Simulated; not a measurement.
# SiH3+ (triplet): PBE, r2SCAN, PBE0, B3LYP, r2SCAN0, wB97M-V over vertical spin and charge gaps, aug-cc-pVDZ

Aim: run SiH3+ (triplet) with these functionals over vertical spin and charge gaps, and hold them against the top wave-function level at the same points.

Method: aug-cc-pVDZ, all electrons in the functionals; program: unnamed code, Gaussian basis.

Plan: PBE, r2SCAN, PBE0, B3LYP, r2SCAN0, wB97M-V, at charge 1, triplet; charge 0, doublet; charge 0, quartet; charge 1, singlet; charge 1, quintet (not every functional at every point).

7 further runs of the same task are left out: 3 for a known fault of the program, 1 that didn't finish, 3 set aside as unsound or not needed. Runs told in other sessions of the task aren't counted.

## (1) What is computed

The geometry is a PBE0/def2-TZVP stationary point (not a proven minimum).

4 atoms, charge 1, spin multiplicity 3.

Atoms are counted from 1 here; the program's logs count them from 0.

Bond lengths: Si1–H2 1.492 Å, Si1–H3 1.694 Å, Si1–H4 1.694 Å. Angles: H2–Si1–H3 105.3°, H2–Si1–H4 105.3°, H3–Si1–H4 30.1°.

Geometry (Å):

```xyz
4
charge 1, multiplicity 3
Si    0.0000    0.0677   -0.0787
H     0.0000   -1.2255   -0.8234
H     0.4393   -0.3298    1.5083
H    -0.4393   -0.3298    1.5083
```

No dispersion term is added; wB97M-V holds VV10 nonlocal correlation. B3LYP takes the VWN-RPA correlation.

The geometry shown and the zero of energy belong to the point charge 1, triplet. The yardstick, FCI, and other wave-function levels (R restricted, U unrestricted, valence and pair active spaces) come from earlier runs.

## (2) PBE, charge 1, triplet

Input file in.yaml:

```yaml
crystal:
  periodic: [false, false, false]
  atoms:
    - {symbol: Si, position_ang: [0.000000, 0.067650, -0.078712]}
    - {symbol: H, position_ang: [0.000000, -1.225497, -0.823444]}
    - {symbol: H, position_ang: [0.439321, -0.329762, 1.508342]}
    - {symbol: H, position_ang: [-0.439321, -0.329762, 1.508342]}
basis:
  gaussian: {orbitals: aug-cc-pVDZ}
total_charge: 1
magnetization: {spin_polarized: true, initial_magnetization: 2}
hamiltonian: {xc: {name: PBE}}
output: {orbitals: {seedname: orbitals}}
```

On the command line:

```sh
$ dft run in.yaml --threads 1 --pin off --events-out ev --progress --plain --max-ram 4160MiB --backend cpu
```

Output:

```text
Functional definition: PBE
  name "PBE"
  cite "Perdew, Burke & Ernzerhof, Phys. Rev. Lett. 77, 3865 (1996) doi:10.1103/PhysRevLett.77.3865"
  parent pbe
  parameter kappa = 0.804
  parameter beta = 0.06672455060314922
  exchange = pbe_x(kappa = kappa, mu = beta*pi^2/3)
  correlation = pbe_c(beta = beta)
529 factors; their error is unknown
mean field evaluation 1: about -7908.1520 eV, gradient 1.2e1 eV
mean field evaluation 2: about -7908.6717 eV, gradient 8.6e0 eV
mean field evaluation 4: about -7909.4475 eV, gradient 3.2e-1 eV
mean field evaluation 8: about -7909.4120 eV, gradient 1.3e-2 eV
mean field -7909.41202322 eV, -290.6655306611 hartree, gradient 5.4e-5 eV, S^2 2.001993; 0 other end points of the search recorded, 0 dependent functions left out
reference -7909.41205528 eV, -290.6655318397 hartree; 9, 7 occupied and 45, 47 virtual orbitals, 529 factors
Total energy: -7909.41205528 eV, -290.6655318397 hartree
```

It took 0.82 s on 1 thread of AMD EPYC 7R13, shared host.

From the report: ⟨S²⟩ of the determinant 2.002 (pure triplet: 2.00).

## (3) PBE, charge 0, doublet

Changes to in.yaml since step 2:

```diff
@@ -9,4 +9,3 @@
   gaussian: {orbitals: aug-cc-pVDZ}
-total_charge: 1
-magnetization: {spin_polarized: true, initial_magnetization: 2}
+magnetization: {spin_polarized: true, initial_magnetization: 1}
 hamiltonian: {xc: {name: PBE}}
```

The command is unchanged.

Output, shortened:

```text
Functional definition: PBE
  name "PBE"
  cite "Perdew, Burke & Ernzerhof, Phys. Rev. Lett. 77, 3865 (1996) doi:10.1103/PhysRevLett.77.3865"
  parent pbe
[...]
529 factors; their error is unknown
[...]
mean field -7918.34533937 eV, -290.9938239747 hartree, gradient 3.0e-5 eV, S^2 0.756148; 3 other end points of the search recorded, 0 dependent functions left out
reference -7918.34541069 eV, -290.9938265954 hartree; 9, 8 occupied and 45, 46 virtual orbitals, 529 factors
Total energy: -7918.34541069 eV, -290.9938265954 hartree
```

It took 1.4 s on 1 thread of AMD EPYC 7R13, shared host.

From the report: ⟨S²⟩ of the determinant 0.756 (pure doublet: 0.75).

From charge 1, triplet: -206.0 kcal/mol.

## (4) PBE, charge 0, quartet

Changes to in.yaml since step 3:

```diff
@@ -9,3 +9,3 @@
   gaussian: {orbitals: aug-cc-pVDZ}
-magnetization: {spin_polarized: true, initial_magnetization: 1}
+magnetization: {spin_polarized: true, initial_magnetization: 3}
 hamiltonian: {xc: {name: PBE}}
```

Launched as before.

Output, shortened:

```text
Functional definition: PBE
  name "PBE"
  cite "Perdew, Burke & Ernzerhof, Phys. Rev. Lett. 77, 3865 (1996) doi:10.1103/PhysRevLett.77.3865"
  parent pbe
[...]
529 factors; their error is unknown
[...]
mean field -7914.79758855 eV, -290.8634465366 hartree, gradient 6.9e-6 eV, S^2 3.751561; 0 other end points of the search recorded, 0 dependent functions left out
reference -7914.79764379 eV, -290.8634485668 hartree; 10, 7 occupied and 44, 47 virtual orbitals, 529 factors
Total energy: -7914.79764379 eV, -290.8634485668 hartree
```

Run time: 0.88 s. Hardware: 1 thread of AMD EPYC 7R13, shared host.

From the report: ⟨S²⟩ of the determinant 3.752 (pure quartet: 3.75).

From charge 1, triplet: -124.2 kcal/mol.

## (5) PBE, charge 1, singlet

Changes to in.yaml since step 4:

```diff
@@ -9,3 +9,4 @@
   gaussian: {orbitals: aug-cc-pVDZ}
-magnetization: {spin_polarized: true, initial_magnetization: 3}
+total_charge: 1
+magnetization: {spin_polarized: true, initial_magnetization: 0}
 hamiltonian: {xc: {name: PBE}}
```

The command is unchanged.

Output, shortened:

```text
Functional definition: PBE
  name "PBE"
  cite "Perdew, Burke & Ernzerhof, Phys. Rev. Lett. 77, 3865 (1996) doi:10.1103/PhysRevLett.77.3865"
  parent pbe
[...]
529 factors; their error is unknown
[...]
mean field -7909.69423355 eV, -290.6759016998 hartree, gradient 1.9e-5 eV, S^2 0.494770; 8 other end points of the search recorded, 0 dependent functions left out
reference -7909.69426297 eV, -290.6759027808 hartree; 8, 8 occupied and 46, 46 virtual orbitals, 529 factors
Total energy: -7909.69426297 eV, -290.6759027808 hartree
```

Wall time 2.4 s (1 thread of AMD EPYC 7R13, shared host).

From the report: ⟨S²⟩ of the determinant 0.495 (pure singlet: 0.00).

From charge 1, triplet: -6.5 kcal/mol.

## (6) PBE, charge 1, quintet

Changes to in.yaml since step 5:

```diff
@@ -10,3 +10,3 @@
 total_charge: 1
-magnetization: {spin_polarized: true, initial_magnetization: 0}
+magnetization: {spin_polarized: true, initial_magnetization: 4}
 hamiltonian: {xc: {name: PBE}}
```

The command is unchanged.

Output, shortened:

```text
Functional definition: PBE
  name "PBE"
  cite "Perdew, Burke & Ernzerhof, Phys. Rev. Lett. 77, 3865 (1996) doi:10.1103/PhysRevLett.77.3865"
  parent pbe
[...]
529 factors; their error is unknown
[...]
mean field -7901.06998403 eV, -290.3589663754 hartree, gradient 1.5e-5 eV, S^2 6.000907; 0 other end points of the search recorded, 0 dependent functions left out
reference -7901.07004700 eV, -290.3589686897 hartree; 10, 6 occupied and 44, 48 virtual orbitals, 529 factors
Total energy: -7901.07004700 eV, -290.3589686897 hartree
```

It took 0.91 s on 1 thread of AMD EPYC 7R13, shared host.

From the report: ⟨S²⟩ of the determinant 6.001 (pure quintet: 6.00).

From charge 1, triplet: +192.4 kcal/mol.

## (7) r2SCAN, charge 1, triplet

Changes to in.yaml since step 6:

```diff
@@ -10,4 +10,3 @@
 total_charge: 1
-magnetization: {spin_polarized: true, initial_magnetization: 4}
-hamiltonian: {xc: {name: PBE}}
-output: {orbitals: {seedname: orbitals}}
+magnetization: {spin_polarized: true, initial_magnetization: 2}
+hamiltonian: {xc: {name: r2SCAN}}
```

Launched as before.

Output, shortened:

```text
Functional definition: r2SCAN
  name "r2SCAN"
  cite "Furness, Kaplan, Ning, Perdew & Sun, J. Phys. Chem. Lett. 11, 8208 (2020) doi:10.1021/acs.jpclett.0c02405"
  cite "Furness, Kaplan, Ning, Perdew & Sun, J. Phys. Chem. Lett. 11, 9248 (2020) doi:10.1021/acs.jpclett.0c03077"
  parent r2scan
[...]
529 factors; their error is unknown
[...]
mean field -7912.92237817 eV, -290.7945338264 hartree, gradient 8.3e-5 eV, S^2 2.004031; 0 other end points of the search recorded, 0 dependent functions left out
reference -7912.92238980 eV, -290.7945342535 hartree; 9, 7 occupied and 45, 47 virtual orbitals, 529 factors
Total energy: -7912.92238980 eV, -290.7945342535 hartree
```

Wall time 1.6 s (1 thread of AMD EPYC 7R13, shared host).

From the report: ⟨S²⟩ of the determinant 2.004 (pure triplet: 2.00).

## (8) r2SCAN, charge 0, doublet

Changes to in.yaml since step 7:

```diff
@@ -9,4 +9,4 @@
   gaussian: {orbitals: aug-cc-pVDZ}
-total_charge: 1
-magnetization: {spin_polarized: true, initial_magnetization: 2}
+magnetization: {spin_polarized: true, initial_magnetization: 1}
 hamiltonian: {xc: {name: r2SCAN}}
+output: {forces: true}
```

Launched as before.

Output:

```text
Functional definition: r2SCAN
  name "r2SCAN"
  cite "Furness, Kaplan, Ning, Perdew & Sun, J. Phys. Chem. Lett. 11, 8208 (2020) doi:10.1021/acs.jpclett.0c02405"
  cite "Furness, Kaplan, Ning, Perdew & Sun, J. Phys. Chem. Lett. 11, 9248 (2020) doi:10.1021/acs.jpclett.0c03077"
  parent r2scan
  parameter k0 = 0.174
  parameter k1 = 0.065
  parameter a1 = 4.9479
  exchange = r2scan_x(k0 = k0, k1 = k1, a1 = a1)
  correlation = r2scan_c
529 factors; their error is unknown
mean field evaluation 1: about -7921.2691 eV, gradient 7.2e0 eV
mean field evaluation 2: about -7921.6943 eV, gradient 3.1e0 eV
mean field evaluation 4: about -7921.7777 eV, gradient 1.4e-1 eV
mean field evaluation 8: about -7921.7401 eV, gradient 3.6e-2 eV
mean field evaluation 16: about -7921.7401 eV, gradient 5.1e-5 eV
mean field -7921.74013888 eV, -291.1185805557 hartree, gradient 5.1e-5 eV, S^2 0.762881; 1 other end points of the search recorded, 0 dependent functions left out
the calculation of the forces begins
reference -7921.74017046 eV, -291.1185817161 hartree; 9, 8 occupied and 45, 46 virtual orbitals, 529 factors
Total energy: -7921.74017046 eV, -291.1185817161 hartree
Atom 0 at     0.000000     0.067650    -0.078712 Å, force    -0.000000     2.289661    -1.146660 eV/Å
Atom 1 at     0.000000    -1.225497    -0.823444 Å, force     0.000000    -1.157306     0.535350 eV/Å
Atom 2 at     0.439321    -0.329762     1.508342 Å, force     0.045039    -0.566178     0.305655 eV/Å
Atom 3 at    -0.439321    -0.329762     1.508342 Å, force    -0.045039    -0.566178     0.305655 eV/Å
Dipole moment:    -0.000000    -0.186282     0.253552 e Å
```

It took 2 s on 1 thread of AMD EPYC 7R13, shared host.

From the report: ⟨S²⟩ of the determinant 0.763 (pure doublet: 0.75).

From charge 1, triplet: -203.3 kcal/mol.

## (9) r2SCAN, charge 0, quartet

Changes to in.yaml since step 8:

```diff
@@ -9,4 +9,3 @@
   gaussian: {orbitals: aug-cc-pVDZ}
-magnetization: {spin_polarized: true, initial_magnetization: 1}
+magnetization: {spin_polarized: true, initial_magnetization: 3}
 hamiltonian: {xc: {name: r2SCAN}}
-output: {forces: true}
```

The command is unchanged.

Output, shortened:

```text
Functional definition: r2SCAN
  name "r2SCAN"
  cite "Furness, Kaplan, Ning, Perdew & Sun, J. Phys. Chem. Lett. 11, 8208 (2020) doi:10.1021/acs.jpclett.0c02405"
  cite "Furness, Kaplan, Ning, Perdew & Sun, J. Phys. Chem. Lett. 11, 9248 (2020) doi:10.1021/acs.jpclett.0c03077"
  parent r2scan
[...]
529 factors; their error is unknown
[...]
mean field -7918.28655271 eV, -290.9916636048 hartree, gradient 5.3e-5 eV, S^2 3.753602; 2 other end points of the search recorded, 0 dependent functions left out
reference -7918.28658967 eV, -290.9916649630 hartree; 10, 7 occupied and 44, 47 virtual orbitals, 529 factors
Total energy: -7918.28658967 eV, -290.9916649630 hartree
```

Wall time 2 s (1 thread of AMD EPYC 7R13, shared host).

From the report: ⟨S²⟩ of the determinant 3.754 (pure quartet: 3.75).

From charge 1, triplet: -123.7 kcal/mol.

## (10) r2SCAN, charge 1, singlet

Changes to in.yaml since step 9:

```diff
@@ -9,3 +9,4 @@
   gaussian: {orbitals: aug-cc-pVDZ}
-magnetization: {spin_polarized: true, initial_magnetization: 3}
+total_charge: 1
+magnetization: {spin_polarized: true, initial_magnetization: 0}
 hamiltonian: {xc: {name: r2SCAN}}
```

The command is unchanged.

Output, shortened:

```text
Functional definition: r2SCAN
  name "r2SCAN"
  cite "Furness, Kaplan, Ning, Perdew & Sun, J. Phys. Chem. Lett. 11, 8208 (2020) doi:10.1021/acs.jpclett.0c02405"
  cite "Furness, Kaplan, Ning, Perdew & Sun, J. Phys. Chem. Lett. 11, 9248 (2020) doi:10.1021/acs.jpclett.0c03077"
  parent r2scan
[...]
529 factors; their error is unknown
[...]
mean field -7913.06646297 eV, -290.7998288451 hartree, gradient 1.4e-5 eV, S^2 0.655029; 5 other end points of the search recorded, 0 dependent functions left out
reference -7913.06647326 eV, -290.7998292234 hartree; 8, 8 occupied and 46, 46 virtual orbitals, 529 factors
Total energy: -7913.06647326 eV, -290.7998292234 hartree
```

Run time: 4.5 s. Hardware: 1 thread of AMD EPYC 7R13, shared host.

From the report: ⟨S²⟩ of the determinant 0.655 (pure singlet: 0.00). The determinant of r2SCAN (⟨S²⟩ 0.66) is far from a pure spin state, so its energy mixes those of several spin states; that is harmless only where they are near-degenerate.

From charge 1, triplet: -3.3 kcal/mol.

## (11) r2SCAN, charge 1, quintet

Changes to in.yaml since step 10:

```diff
@@ -10,3 +10,4 @@
 total_charge: 1
-magnetization: {spin_polarized: true, initial_magnetization: 0}
+magnetization: {spin_polarized: true, initial_magnetization: 4}
 hamiltonian: {xc: {name: r2SCAN}}
+output: {forces: true}
```

Same command.

Output:

```text
Functional definition: r2SCAN
  name "r2SCAN"
  cite "Furness, Kaplan, Ning, Perdew & Sun, J. Phys. Chem. Lett. 11, 8208 (2020) doi:10.1021/acs.jpclett.0c02405"
  cite "Furness, Kaplan, Ning, Perdew & Sun, J. Phys. Chem. Lett. 11, 9248 (2020) doi:10.1021/acs.jpclett.0c03077"
  parent r2scan
  parameter k0 = 0.174
  parameter k1 = 0.065
  parameter a1 = 4.9479
  exchange = r2scan_x(k0 = k0, k1 = k1, a1 = a1)
  correlation = r2scan_c
529 factors; their error is unknown
mean field evaluation 1: about -7903.2219 eV, gradient 1.2e1 eV
mean field evaluation 2: about -7901.8342 eV, gradient 1.5e1 eV
mean field evaluation 4: about -7904.6621 eV, gradient 7.1e-1 eV
mean field evaluation 8: about -7904.6711 eV, gradient 2.7e-2 eV
mean field evaluation 16: about -7902.8482 eV, gradient 3.7e0 eV
mean field -7904.63595521 eV, -290.4900133992 hartree, gradient 5.8e-5 eV, S^2 6.001975; 0 other end points of the search recorded, 0 dependent functions left out
the calculation of the forces begins
reference -7904.63597656 eV, -290.4900141837 hartree; 10, 6 occupied and 44, 48 virtual orbitals, 529 factors
Total energy: -7904.63597656 eV, -290.4900141837 hartree
Atom 0 at     0.000000     0.067650    -0.078712 Å, force     0.000000     4.637730    -2.669224 eV/Å
Atom 1 at     0.000000    -1.225497    -0.823444 Å, force    -0.000000    -3.555823    -2.223738 eV/Å
Atom 2 at     0.439321    -0.329762     1.508342 Å, force     0.124330    -0.540953     2.446481 eV/Å
Atom 3 at    -0.439321    -0.329762     1.508342 Å, force    -0.124330    -0.540953     2.446481 eV/Å
Dipole moment:    -0.000000    -0.269420     0.109122 e Å
```

It took 1.9 s on 1 thread of AMD EPYC 7R13, shared host.

From the report: ⟨S²⟩ of the determinant 6.002 (pure quintet: 6.00).

From charge 1, triplet: +191.1 kcal/mol.

## (12) PBE0, charge 1, triplet

Changes to in.yaml since step 11:

```diff
@@ -10,4 +10,4 @@
 total_charge: 1
-magnetization: {spin_polarized: true, initial_magnetization: 4}
-hamiltonian: {xc: {name: r2SCAN}}
-output: {forces: true}
+magnetization: {spin_polarized: true, initial_magnetization: 2}
+hamiltonian: {xc: {name: PBE0}}
+output: {orbitals: {seedname: orbitals}}
```

Same command.

Output, shortened:

```text
Functional definition: PBE0
  name "PBE0"
  cite "Adamo & Barone, J. Chem. Phys. 110, 6158 (1999) doi:10.1063/1.478522"
  cite "Perdew, Burke & Ernzerhof, Phys. Rev. Lett. 77, 3865 (1996) doi:10.1103/PhysRevLett.77.3865"
  parent pbe
[...]
544 factors; their error is unknown
[...]
mean field -7910.22957020 eV, -290.6955749586 hartree, gradient 5.5e-5 eV, S^2 2.002715; 0 other end points of the search recorded, 0 dependent functions left out
reference -7910.22959374 eV, -290.6955758237 hartree; 9, 7 occupied and 45, 47 virtual orbitals, 544 factors
Total energy: -7910.22959374 eV, -290.6955758237 hartree
```

Wall time 0.88 s (1 thread of AMD EPYC 7R13, shared host).

From the report: ⟨S²⟩ of the determinant 2.003 (pure triplet: 2.00).

## (13) PBE0, charge 0, doublet

Changes to in.yaml since step 12:

```diff
@@ -9,5 +9,4 @@
   gaussian: {orbitals: aug-cc-pVDZ}
-total_charge: 1
-magnetization: {spin_polarized: true, initial_magnetization: 2}
+magnetization: {spin_polarized: true, initial_magnetization: 1}
 hamiltonian: {xc: {name: PBE0}}
-output: {orbitals: {seedname: orbitals}}
+output: {forces: true, orbitals: {seedname: orbitals}}
```

Same command.

Output:

```text
Functional definition: PBE0
  name "PBE0"
  cite "Adamo & Barone, J. Chem. Phys. 110, 6158 (1999) doi:10.1063/1.478522"
  cite "Perdew, Burke & Ernzerhof, Phys. Rev. Lett. 77, 3865 (1996) doi:10.1103/PhysRevLett.77.3865"
  parent pbe
  parameter a = 0.25
  parameter kappa = 0.804
  parameter beta = 0.06672455060314922
  exchange = (1 - a)*pbe_x(kappa = kappa, mu = beta*pi^2/3) + a*exact_x
  correlation = pbe_c(beta = beta)
531 factors; integrals over basis functions are off by at most 7.2e-4 eV
mean field evaluation 1: about -7918.7924 eV, gradient 5.8e0 eV
mean field evaluation 2: about -7919.0855 eV, gradient 2.0e0 eV
mean field evaluation 4: about -7919.1214 eV, gradient 4.6e-1 eV
mean field evaluation 8: about -7919.1367 eV, gradient 2.3e-2 eV
mean field evaluation 16: about -7919.1367 eV, gradient 1.3e-4 eV
mean field -7919.13668576 eV, -291.0229054182 hartree, gradient 2.4e-5 eV, S^2 0.758490; 1 other end points of the search recorded, 0 dependent functions left out
the calculation of the forces begins
reference -7919.13673900 eV, -291.0229073747 hartree; 9, 8 occupied and 45, 46 virtual orbitals, 531 factors
Total energy: -7919.13673900 eV, -291.0229073747 hartree
Atom 0 at     0.000000     0.067650    -0.078712 Å, force    -0.000000     2.305741    -1.201268 eV/Å
Atom 1 at     0.000000    -1.225497    -0.823444 Å, force    -0.000000    -1.164429     0.521065 eV/Å
Atom 2 at     0.439321    -0.329762     1.508342 Å, force     0.020719    -0.570656     0.340101 eV/Å
Atom 3 at    -0.439321    -0.329762     1.508342 Å, force    -0.020719    -0.570656     0.340101 eV/Å
Dipole moment:    -0.000000    -0.177886     0.247749 e Å
```

Wall time 1.2 s (1 thread of AMD EPYC 7R13, shared host).

From the report: ⟨S²⟩ of the determinant 0.758 (pure doublet: 0.75).

From charge 1, triplet: -205.4 kcal/mol.

The fields below are evaluated on a grid from the run's orbitals.

Frontier orbitals at PBE0/aug-cc-pVDZ (alpha spin), with the share of their density that lies nearest to each atom:

```tsv
orbital	energy (eV)	lies on
HOMO	-6.36	Si1 47 %; H3, H4 about 22 % each; H2 9 %
LUMO	-0.75	Si1 38 %; H2, H3, H4 about 21 % each
```

ELF in a plane through or near 2 of the atoms.

Values, 10 rows by 14 columns:
```
0.00 0.00 0.00 0.00 0.00 0.00 0.00 0.00 0.00 0.00 0.00 0.00 0.00 0.00
0.00 0.00 0.00 0.00 0.00 0.00 0.00 0.00 0.01 0.02 0.01 0.00 0.00 0.00
0.00 0.00 0.00 0.00 0.03 0.04 0.02 0.04 0.20 0.53 0.52 0.08 0.00 0.00
0.00 0.00 0.00 0.08 0.50 0.65 0.21 0.09 0.78 0.99 0.99 0.81 0.07 0.00
0.00 0.00 0.01 0.27 0.96 0.99 0.87 0.21 0.92 1.00 1.00 0.96 0.18 0.00
0.00 0.00 0.00 0.16 0.94 0.97 0.69 0.09 0.22 0.92 0.98 0.61 0.05 0.00
0.00 0.00 0.00 0.00 0.07 0.18 0.37 0.57 0.73 0.36 0.25 0.02 0.00 0.00
0.00 0.00 0.00 0.00 0.04 0.40 0.90 0.82 0.67 0.88 0.42 0.01 0.00 0.00
0.00 0.00 0.00 0.00 0.09 0.59 0.93 0.98 0.99 0.94 0.55 0.02 0.00 0.00
0.00 0.00 0.00 0.00 0.01 0.14 0.54 0.77 0.76 0.50 0.10 0.00 0.00 0.00
```
The map spans 8.2 Å across and 6.5 Å up, centred on the molecule. Atoms in the plane (x, y in Å): Si1 (0.4, -0.7), H2 (1.5, 0.4).

log10 of the density (e/Å³) in the same plane.

Ten even steps from ' ' (-4.0) to '@' (1.7):
```
                                                        
                                                        
                  ..........................            
              ........::::::::::::::::::::......        
            ....::::::::::::::------------::::....      
          ..::::----------------==========----::....    
        ....::--==================++++++++==--::::..    
        ..::--====++++++++++==++++******++====--::..    
        ..::--==++********++++******####**++==--::..    
        ..::--++++**####************####**++==--::..    
        ..::--==++************####********====--::..    
        ..::--==++********##@@@@@@##****++==--::::..    
          ..::--====++++****@@@@%%****++++----::..      
          ..::::--==++++****######**++++==--::::..      
          ....::--====++++**********++++==--::....      
            ..::----====++++++++++++++==----::..        
            ..::::----======++++++======--::::..        
              ..::::----============------::....        
              ....::::::--------------::::....          
              ......::::::::::::::::::::....            
```
The map spans 8.2 Å across and 6.5 Å up, centred on the molecule. Atoms in the plane (x, y in Å): Si1 (0.4, -0.7), H2 (1.5, 0.4).

On the surface of density 0.002 e/bohr³ the electrostatic potential runs from -0.89 V near Si1 to 1.55 V near H4.

The spin density lies nearest to Si1 49 %; H3, H4 about 21 % each; H2 9 %.

## (14) PBE0, charge 0, quartet

Changes to in.yaml since step 13:

```diff
@@ -9,4 +9,4 @@
   gaussian: {orbitals: aug-cc-pVDZ}
-magnetization: {spin_polarized: true, initial_magnetization: 1}
+magnetization: {spin_polarized: true, initial_magnetization: 3}
 hamiltonian: {xc: {name: PBE0}}
-output: {forces: true, orbitals: {seedname: orbitals}}
+output: {orbitals: {seedname: orbitals}}
```

Same command.

Output, shortened:

```text
Functional definition: PBE0
  name "PBE0"
  cite "Adamo & Barone, J. Chem. Phys. 110, 6158 (1999) doi:10.1063/1.478522"
  cite "Perdew, Burke & Ernzerhof, Phys. Rev. Lett. 77, 3865 (1996) doi:10.1103/PhysRevLett.77.3865"
  parent pbe
[...]
544 factors; their error is unknown
[...]
mean field -7915.56426724 eV, -290.8916214590 hartree, gradient 1.9e-5 eV, S^2 3.752050; 4 other end points of the search recorded, 0 dependent functions left out
reference -7915.56431109 eV, -290.8916230705 hartree; 10, 7 occupied and 44, 47 virtual orbitals, 544 factors
Total energy: -7915.56431109 eV, -290.8916230705 hartree
```

Wall time 1 s (1 thread of AMD EPYC 7R13, shared host).

From the report: ⟨S²⟩ of the determinant 3.752 (pure quartet: 3.75).

From charge 1, triplet: -123.0 kcal/mol.

(Part 1 of 3 ends here.)
